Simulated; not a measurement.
# Zr: computed property card

Zr:
Space group P6₃/mmc (No. 194); a = b = 3.2417 Å, c = 5.1451 Å, α = β = 90.00°, γ = 120.00°

| atom | site | symmetry | x | y | z |
|---|---|---|---|---|---|
| Zr | 2d | -6m2 | 0.6667 | 0.3333 | 0.2500 |

Space group P6_3/mmc (No. 194), hcp (Mg type); conventional cell a = b = 3.242 Å, c = 5.145 Å, α = β = 90.00°, γ = 120.00°.

Method: the unnamed program at the r²SCAN+D4 level (PAW). Geometry: relaxed at this level of theory. Other levels are named where they apply.

### Cell and energy

```yaml
volume_per_atom: 23.41 Å³
density: 6.47 g/cm³
```

### Electronic structure

```yaml
electronic_character: metallic (no gap)
Density of states at the Fermi level: 0.71 states/eV per atom (mean over ±0.08 eV)
```

Measured values beside these (the calculation is for a static lattice, so differences also hold thermal and zero-point effects unless the basis says static lattice):

| quantity | measured | r²SCAN+D4 | basis and source |
|---|---|---|---|
| V (Å³/atom) | 23.18 | 23.41 | static lattice; 0 K; as given in K. Lejaeghere, V. Van Speybroeck, G. Van Oost et al., Critical reviews in solid state and materials sciences (2013), arXiv:1204.2733 |

The cell was relaxed with r²SCAN+D4 under the symmetry of its start. No spin polarisation was allowed. The pairwise dispersion correction was not fitted to metals. Axis ratios of metals converge slowly with the k-mesh, so a and c are less sure than the volume. Scalar-relativistic: spin–orbit coupling is off unless named, which matters more the heavier the elements.

Potentials: the later of the program's two PAW sets.
